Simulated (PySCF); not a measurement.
**CS (carbon monosulfide), step by step**

We compute a geometry optimisation (HF-D4/def2-TZVP), then the harmonic vibrations, then the energy (M06-2X-D3(0)/aug-cc-pVTZ), then the vertical excitations (ADC(2)/6-31+G*) of CS (carbon monosulfide). Input form: a Python script.

The results are computed with PySCF 2.14.0.

**Experimental background.**

From NIST CCCBDB, for the gas: dipole moment 1.98 D.

The results are compared with them further down.

## (1) The structure to begin with

CS: 2 atoms, total charge 0, spin state singlet. SMILES: `[C-]#[S+]`. All atoms were displaced at random from a relaxed shape. The run starts from this shape.

Bond lengths: C1–S2 1.363 Å.

## (2) A geometry optimisation at HF-D4/def2-TZVP (density fitting) (run 1)

calc.py reads:

```python
# carbon monosulfide
from pyscf import gto, scf
from pyscf import df
from pyscf.geomopt.geometric_solver import kernel as optimise

mol = gto.M(
    atom=[
    ('C', (0.077692, -0.011879, 0.074243)),
    ('S', (0.086739, 0.027286, 1.436662)),
],
    basis='def2-tzvp',
    verbose=3,
    charge=0,
    max_memory=1860,
)

mf = scf.RHF(mol)
mf = mf.density_fit(auxbasis=df.aug_etb(mol, beta=2.0))
mf.disp = 'd4'
converged, mol_eq = optimise(mf, maxsteps=100)
print('converged:', converged)
print(mol_eq.tostring())

mf.reset(mol_eq)
mol = mol_eq
mf.kernel()
e_tot = mf.e_tot
print('E = %.10f Eh' % e_tot)
```

The run is started by

```bash
$ OMP_NUM_THREADS=1 python calc.py
```

What it wrote:

```text
maxiter                   100
----------------------------------------------------------
Custom engine selected.
Bonds will be generated from interatomic distances less than 1.20 times sum of covalent radii
6 internal coordinates being used (instead of 6 Cartesians)
Internal coordinate system (atoms numbered from 1):
Distance 1-2
Translation-X 1-2
Translation-Y 1-2
Translation-Z 1-2
Rotation-A 1-2
Rotation-B 1-2
Rotation-C 1-2
> ===== Optimization Info: ====
> Job type: Energy minimization
> Maximum number of optimization cycles: 100
> Initial / maximum trust radius (Angstrom): 0.100 / 0.300
> Convergence Criteria:
> Will converge when all 5 criteria are reached:
>  |Delta-E| < 1.00e-06
>  RMS-Grad  < 3.00e-04
>  Max-Grad  < 4.50e-04
>  RMS-Disp  < 1.20e-03
>  Max-Disp  < 1.80e-03
> === End Optimization Info ===

[... 6 lines left out ...]
WARN: Mole.unit (angstrom) is changed to Bohr
[... 1 line left out ...]
converged SCF energy = -435.319462451522
[... 6 lines left out ...]
Step    0 : Gradient = 2.795e-01/2.795e-01 (rms/max) Energy = -435.3194624515
[... 7 lines left out ...]
converged SCF energy = -435.350640322957
[... 14 lines left out ...]
converged SCF energy = -435.353314189236
[... 14 lines left out ...]
converged SCF energy = -435.353592420404
[... 14 lines left out ...]
converged SCF energy = -435.353596207027
[... 9 lines left out ...]
Geometry optimization cycle 6
Cartesian coordinates (Angstrom)
 Atom        New coordinates             dX        dY        dZ
   C   0.077203  -0.013996   0.000586   -0.000000 -0.000001 -0.000034
   S   0.087228   0.029403   1.510319    0.000000  0.000001  0.000034
converged SCF energy = -435.353596212747
--------------- DFRHF_Scanner gradients ---------------
         x                y                z
0 C     0.0000000406     0.0000001759     0.0000061203
1 S    -0.0000000406    -0.0000001759    -0.0000061203
----------------------------------------------
cycle 6: E = -435.353596213  dE = -5.72027e-09  norm(grad) = 8.65925e-06
Step    5 : Displace = 3.383e-05/3.383e-05 (rms/max) Trust = 3.000e-01 (+) Grad = 6.123e-06/6.123e-06 (rms/max) E (change) = -435.3535962127 (-5.720e-09) Quality = 1.036
Hessian Eigenvalues: 5.00000e-02 5.00000e-02 5.00000e-02 ... 5.00000e-02 5.00000e-02 6.75827e-01
Converged! =D

converged: True
C           0.07720289       -0.01399639        0.00058619
S           0.08722811        0.02940339        1.51031881
converged SCF energy = -435.353596212914
E = -435.3535962129 Eh
```

Wall time 3.9 s (1 thread of Arm Neoverse V1, shared host); peak memory 0.21 GiB.

The path in brief:

| step | energy from the first frame kept (eV) | largest force (eV/Å) |
| --- | --- | --- |
| 0 | 0.0000 | 14.3738 |
| 1 | -0.8484 | 3.5265 |
| 2 | -0.9212 | 1.0282 |
| 3 | -0.9287 | 0.1164 |
| 4 | -0.9288 | 0.0044 |
| 5 | -0.9288 | 0.0003 |

After the run. Bond lengths: C1–S2 1.510 Å.

## (3) The harmonic vibrations at HF-D4/def2-TZVP (density fitting) (run 2)

job.py reads:

```python
from pyscf import gto, scf, symm
from pyscf import df
from pyscf.hessian import thermo

molecule = gto.M(
    atom=[
    ('C', (0.000000, 0.000000, -0.755195)),
    ('S', (0.000000, 0.000000, 0.755195)),
],
    max_memory=1860,
    basis='def2-tzvp',
    verbose=3,
)

mf = scf.RHF(molecule)
mf = mf.density_fit(auxbasis=df.aug_etb(molecule, beta=2.0))
mf.disp = 'd4'
mf.kernel()

e_final = mf.e_tot
print('Final energy', e_final)
hess = mf.Hessian().kernel()
modes = thermo.harmonic_analysis(molecule, hess)
thermo.dump_normal_mode(molecule, modes)
symm.geom.TOLERANCE = 1e-3  # for the symmetry number
th = thermo.thermo(mf, modes['freq_au'], 800, 101325)
thermo.dump_thermo(molecule, th)
```

The run is started by

```bash
$ OMP_NUM_THREADS=1 python job.py
```

What it wrote:

```text
converged SCF energy = -435.353596212915
Final energy -435.3535962129152

WARN: DFTD4 does not support analytical Hessian, using finite difference.

WARN: Mole.unit (angstrom) is changed to Bohr

Mode                                 0
Irrep
Freq [cm^-1]                     1425.5151
Reduced mass [au]                  14.4786
Force const [Dyne/A]               17.3349
Char temp [K]                    2050.9989
Normal mode                   x     y     z
       0   C                 0.00  0.00 -0.25
       1   S                 0.00  0.00  0.09
temperature 800.0000 [K]
pressure 101325.00 [Pa]
Rotational constants [GHz] inf 25.35416 25.35416
Symmetry number 1
Zero-point energy (ZPE) 0.00325 [Eh]   8526.474 [J/mol]
                           tot       elec      trans        rot        vib
Entropy [J/mol/K]       241.184      0.000    176.477     62.262      2.445
Cv [J/mol/K]             25.727      0.000     12.472      8.314      4.941
Cp [J/mol/K]             34.041      0.000     20.786      8.314      4.941
Internal energy [J/mol]                      9977.352   6651.568   9949.403
Internal energy [Eh]   -435.34347  -435.35360
Enthalpy [J/mol]                            16628.920   6651.568   9949.403
Enthalpy [Eh]          -435.34094
Gibbs free energy [J/mol]                  -124553.009 -43157.904   7993.398
Gibbs free energy [Eh] -435.41443
```

It took 9 s on 1 thread of Arm Neoverse V1, shared host; peak memory 0.47 GiB.

## (4) The energy at M06-2X-D3(0)/aug-cc-pVTZ (density fitting with cc-pvtz-jkfit) (run 3)

input.py reads:

```python
from pyscf import gto, dft

system = gto.M(
    atom='C 0.077203 -0.013996 0.000586; S 0.087228 0.029403 1.510319',
    charge=0,
    max_memory=1860,
    basis='aug-cc-pvtz',
    verbose=4,
)

mf = dft.RKS(system, xc='m06-2x')
mf = mf.density_fit(auxbasis='cc-pvtz-jkfit')
mf.disp = 'd3zero'
mf.kernel()

e_final = mf.e_tot
print(f'total energy: {e_final:.8f} hartree')
```

The run is started by

```bash
$ OMP_NUM_THREADS=1 python input.py
```

What it wrote:

```text
PySCF version 2.14.0

[INPUT] num. atoms = 2
[INPUT] num. electrons = 22
[INPUT] charge = 0
[INPUT] spin (= nelec alpha-beta = 2S) = 0
[INPUT] symmetry False subgroup None
[INPUT] Mole.unit = angstrom
[INPUT] Symbol           X                Y                Z      unit          X                Y                Z       unit  Magmom
[INPUT]  1 C      0.077203000000  -0.013996000000   0.000586000000 AA    0.145892525995  -0.026448606839   0.001107379509 Bohr   0.0
[INPUT]  2 S      0.087228000000   0.029403000000   1.510319000000 AA    0.164837030394   0.055563617241   2.854089270727 Bohr   0.0

nuclear repulsion = 33.6343692677608
number of shells = 26
number of NR pGTOs = 133
number of NR cGTOs = 96
basis = aug-cc-pvtz
ecp = {}

******** <class 'pyscf.df.df_jk.DFRKS'> ********
method = DFRKS
initial guess = minao
damping factor = 0
level_shift factor = 0
DIIS = <class 'pyscf.scf.diis.CDIIS'>
diis_start_cycle = 1
diis_space = 8
diis_damp = 0
SCF conv_tol = 1e-09
SCF conv_tol_grad = None
SCF max_cycles = 50
direct_scf = False
XC library pyscf.dft.libxc version 7.0.0
    S. Lehtola, C. Steigemann, M. J.T. Oliveira, and M. A.L. Marques.,  SoftwareX 7, 1–5 (2018)
XC functionals = m06-2x
    Y. Zhao and D. G. Truhlar.,  Theor. Chem. Acc. 120, 215 (2008)
    Y. Zhao and D. G. Truhlar.,  Theor. Chem. Acc. 120, 215 (2008)
radial grids:
    Treutler-Ahlrichs [JCP 102, 346 (1995); DOI:10.1063/1.469408] (M4) radial grids

becke partition: Becke, JCP 88, 2547 (1988); DOI:10.1063/1.454033
pruning grids: <function nwchem_prune>
grids dens level: 3
symmetrized grids: False
atomic radii adjust function: <function treutler_atomic_radii_adjust>
small_rho_cutoff = 0
Set gradient conv threshold to 3.16228e-05
Initial guess from minao.
tot grids = 33000
******** <class 'pyscf.df.df.DF'> ********
auxbasis = cc-pvtz-jkfit
Calc dispersion correction with DFTD3.
Parameters: xc=m06-2x, version=d3zero, atm=False
init E= -436.343291203832
  HOMO = -0.302361456497465  LUMO = -0.0862852127190673  gap/eV = 5.87973
cycle= 1 E= -436.205561754261  delta_E= 0.138  |g|= 0.148  |ddm|= 1.27
  HOMO = -0.394670231897202  LUMO = -0.0607254190749519  gap/eV = 9.08710
cycle= 2 E= -436.201854261974  delta_E= 0.00371  |g|= 0.187  |ddm|= 0.289
  HOMO = -0.369655285577965  LUMO = -0.0467568193514012  gap/eV = 8.78651
cycle= 3 E= -436.210657771391  delta_E= -0.0088  |g|= 0.0455  |ddm|= 0.13
  HOMO = -0.372928900901513  LUMO = -0.0452955770263444  gap/eV = 8.91536
cycle= 4 E= -436.211259298594  delta_E= -0.000602  |g|= 0.00465  |ddm|= 0.0446
  HOMO = -0.373740608560347  LUMO = -0.0459820931333231  gap/eV = 8.91876
cycle= 5 E= -436.211266423009  delta_E= -7.12e-06  |g|= 0.000856  |ddm|= 0.00904
  HOMO = -0.373519239039814  LUMO = -0.0458260493562231  gap/eV = 8.91699
cycle= 6 E= -436.211266728465  delta_E= -3.05e-07  |g|= 0.00024  |ddm|= 0.00164
  HOMO = -0.373553598426531  LUMO = -0.0458596448798605  gap/eV = 8.91701
cycle= 7 E= -436.211266749862  delta_E= -2.14e-08  |g|= 5.59e-05  |ddm|= 0.000268
  HOMO = -0.373561913571073  LUMO = -0.0458623344434801  gap/eV = 8.91716
cycle= 8 E= -436.211266751118  delta_E= -1.26e-09  |g|= 6.21e-06  |ddm|= 0.000111
  HOMO = -0.373562550315173  LUMO = -0.0458627842940614  gap/eV = 8.91716
cycle= 9 E= -436.211266751144  delta_E= -2.57e-11  |g|= 1.78e-06  |ddm|= 1.37e-05
  HOMO = -0.373562816370443  LUMO = -0.0458627768972217  gap/eV = 8.91717
Extra cycle  E= -436.211266751142  delta_E= 1.19e-12  |g|= 2.53e-06  |ddm|= 2.58e-06
converged SCF energy = -436.211266751142
total energy: -436.21126675 hartree
```

Wall time 5.1 s (1 thread of Arm Neoverse V1, shared host); peak memory 0.3 GiB.

## (5) The vertical excitations at ADC(2)/6-31+G(d) (spherical functions, root kind ee) (run 4)

job.py reads:

```python
from pyscf import gto, scf, adc

molecule = gto.M(
    atom='''
C    0.077203  -0.013996   0.000586
S    0.087228   0.029403   1.510319
''',
    verbose=4,
    max_memory=1860,
    spin=0,
    charge=0,
    basis='6-31+g*',
)

myscf = scf.RHF(molecule)
myscf.kernel()

myadc = adc.ADC(myscf)
myadc.method = 'adc(2)'

myadc.method_type = 'ee'
e, vec, osc, x = myadc.kernel(nroots=4)

roots = e * 27.211386
print('root  energy (eV)  strength')
for i, (w, f) in enumerate(zip(roots, osc), 1):
    print('%3d %10.4f %10.5f' % (i, w, f))
```

The run is started by

```bash
$ OMP_NUM_THREADS=1 python job.py
```

What it wrote:

```text
PySCF version 2.14.0

[INPUT] num. atoms = 2
[INPUT] num. electrons = 22
[INPUT] charge = 0
[INPUT] spin (= nelec alpha-beta = 2S) = 0
[INPUT] symmetry False subgroup None
[INPUT] Mole.unit = angstrom
[INPUT] Symbol           X                Y                Z      unit          X                Y                Z       unit  Magmom
[INPUT]  1 C      0.077203000000  -0.013996000000   0.000586000000 AA    0.145892525995  -0.026448606839   0.001107379509 Bohr   0.0
[INPUT]  2 S      0.087228000000   0.029403000000   1.510319000000 AA    0.164837030394   0.055563617241   2.854089270727 Bohr   0.0

nuclear repulsion = 33.6343692677608
number of shells = 18
number of NR pGTOs = 86
number of NR cGTOs = 40
basis = 6-31+g*
ecp = {}

******** <class 'pyscf.scf.hf.RHF'> ********
method = RHF
initial guess = minao
damping factor = 0
level_shift factor = 0
DIIS = <class 'pyscf.scf.diis.CDIIS'>
diis_start_cycle = 1
diis_space = 8
diis_damp = 0
SCF conv_tol = 1e-09
SCF conv_tol_grad = None
SCF max_cycles = 50
direct_scf = True
direct_scf_tol = 1e-13
Set gradient conv threshold to 3.16228e-05
[... 1 set-up line as earlier in the session ...]
init E= -435.398574784095
  HOMO = -0.277620755259858  LUMO = -0.0116184586387393  gap/eV = 7.23829
cycle= 1 E= -435.275583017107  delta_E= 0.123  |g|= 0.289  |ddm|= 2.03
  HOMO = -0.492337359313344  LUMO = 0.0164494338145045  gap/eV = 13.84479
cycle= 2 E= -435.289950034689  delta_E= -0.0144  |g|= 0.228  |ddm|= 0.713
  HOMO = -0.464718166760755  LUMO = 0.0476992328061929  gap/eV = 13.94359
cycle= 3 E= -435.305327770325  delta_E= -0.0154  |g|= 0.0367  |ddm|= 0.336
  HOMO = -0.466473196023456  LUMO = 0.0535630521023703  gap/eV = 14.15091
cycle= 4 E= -435.306029403547  delta_E= -0.000702  |g|= 0.0102  |ddm|= 0.0905
  HOMO = -0.469936987319152  LUMO = 0.0522836299919686  gap/eV = 14.21035
cycle= 5 E= -435.306116673657  delta_E= -8.73e-05  |g|= 0.00364  |ddm|= 0.0366
  HOMO = -0.469775601716061  LUMO = 0.0520925133486589  gap/eV = 14.20075
cycle= 6 E= -435.306126911896  delta_E= -1.02e-05  |g|= 0.000923  |ddm|= 0.0179
  HOMO = -0.469704367367522  LUMO = 0.0521249817386662  gap/eV = 14.19970
cycle= 7 E= -435.306127553549  delta_E= -6.42e-07  |g|= 9.66e-05  |ddm|= 0.00585
  HOMO = -0.469704973149493  LUMO = 0.0521091630280899  gap/eV = 14.19929
cycle= 8 E= -435.306127558754  delta_E= -5.2e-09  |g|= 8.17e-06  |ddm|= 0.000602
  HOMO = -0.469704134275645  LUMO = 0.052111676859498  gap/eV = 14.19933
cycle= 9 E= -435.306127558801  delta_E= -4.7e-11  |g|= 1.63e-06  |ddm|= 5.22e-05
  HOMO = -0.469704022656275  LUMO = 0.0521116686042452  gap/eV = 14.19933
Extra cycle  E= -435.306127558801  delta_E= -6.82e-13  |g|= 6.63e-07  |ddm|= 1.23e-05
converged SCF energy = -435.306127558801

******** <class 'pyscf.adc.radc.RADC'> ********
******** ADC Orbital Information ********
Number of Frozen Occupied Orbitals: 0
Number of Frozen Virtual Orbitals: 0
Number of Active Occupied Orbitals: 11
Number of Active Virtual Orbitals: 29
*****************************************
Reference correlation energy (doubles): -0.24730970
MP2 correlation energy of reference state (a.u.) = -0.24730970

******** <class 'pyscf.adc.radc_ee.RADCEE'> ********
max_space = 12
max_cycle = 50
conv_tol = 1e-08

*************************************************************
        ADC calculation summary (singlet states only)
*************************************************************
adc(2) root 0  |  Energy (Eh) =   0.1987385055  |  Energy (eV) =   5.40795019  |  Osc. strength = 0.01039488  |  conv = True
adc(2) root 1  |  Energy (Eh) =   0.1987385055  |  Energy (eV) =   5.40795019  |  Osc. strength = 0.01039488  |  conv = True
adc(2) root 2  |  Energy (Eh) =   0.2252230042  |  Energy (eV) =   6.12863011  |  Osc. strength = 0.00000000  |  conv = True
adc(2) root 3  |  Energy (Eh) =   0.2338569936  |  Energy (eV) =   6.36357293  |  Osc. strength = 0.00000000  |  conv = True
root  energy (eV)  strength
  1     5.4080    0.01039
  2     5.4080    0.01039
  3     6.1286    0.00000
  4     6.3636    0.00000
```

It took 2.1 s on 1 thread of Arm Neoverse V1, shared host; peak memory 0.23 GiB.

The roots found:

| excited state | energy (eV) | strength |
| --- | --- | --- |
| 1 | 5.408 | 0.0104 |
| 2 | 5.408 | 0.0104 |
| 3 | 6.129 | 0.0000 |
| 4 | 6.364 | 0.0000 |

## (6) Results

| quantity | value |
| --- | --- |
| run 1, HF-D4/def2-TZVP: total energy at the end | -435.35360 Eh |
| run 1, HF-D4/def2-TZVP: dipole moment | 1.73 D |
| run 1, HF-D4/def2-TZVP: HOMO energy | -12.73 eV |
| run 1, HF-D4/def2-TZVP: LUMO energy | 1.67 eV |
| run 1, HF-D4/def2-TZVP: HOMO–LUMO gap | 14.40 eV |
| run 1, HF-D4/def2-TZVP: bond length | 1.510 Å |
| run 1, HF-D4/def2-TZVP: dispersion energy | -9.51 kJ/mol |
| run 2, HF-D4/def2-TZVP: harmonic wavenumber | 1426 cm⁻¹ |
| run 2, HF-D4/def2-TZVP: zero-point energy | 8.5 kJ/mol |
| run 2, HF-D4/def2-TZVP: ideal-gas entropy at 800 K (symmetry number 1 as used) | 57.6 cal/(mol K) |
| run 3, M06-2X-D3(0)/aug-cc-pVTZ: total energy | -436.21127 Eh |
| run 3, M06-2X-D3(0)/aug-cc-pVTZ: dipole moment | 2.02 D |
| run 3, M06-2X-D3(0)/aug-cc-pVTZ: HOMO energy | -10.17 eV |
| run 3, M06-2X-D3(0)/aug-cc-pVTZ: LUMO energy | -1.25 eV |
| run 3, M06-2X-D3(0)/aug-cc-pVTZ: HOMO–LUMO gap | 8.92 eV |
| run 3, M06-2X-D3(0)/aug-cc-pVTZ: dispersion energy | 0.00 kJ/mol |
| run 4, ADC(2)/6-31+G*: dipole moment (Hartree–Fock density) | 1.55 D |
| run 4, ADC(2)/6-31+G*: HOMO energy (Hartree–Fock orbitals) | -12.78 eV |
| run 4, ADC(2)/6-31+G*: LUMO energy (Hartree–Fock orbitals) | 1.42 eV |
| run 4, ADC(2)/6-31+G*: HOMO–LUMO gap (Hartree–Fock orbitals) | 14.20 eV |
| run 4, ADC(2)/6-31+G*: correlation energy | -247.3 mEh |
| run 4, ADC(2)/6-31+G*: lowest excitation energy | 5.41 eV |

**Reading.** The optimisation (run 1, HF-D4/def2-TZVP) took 5 steps and changed the energy by -0.929 eV. The one mode (run 2, HF-D4/def2-TZVP) is real, so the shape is a minimum at this level. At M06-2X-D3(0)/aug-cc-pVTZ: The measured dipole moment is 1.98 D (NIST CCCBDB); the computed value is 0.04 D (2.1 %) too high. The brightest of the 4 transitions from the ground state lies at 5.41 eV (229 nm, f = 0.021, degenerate roots summed).
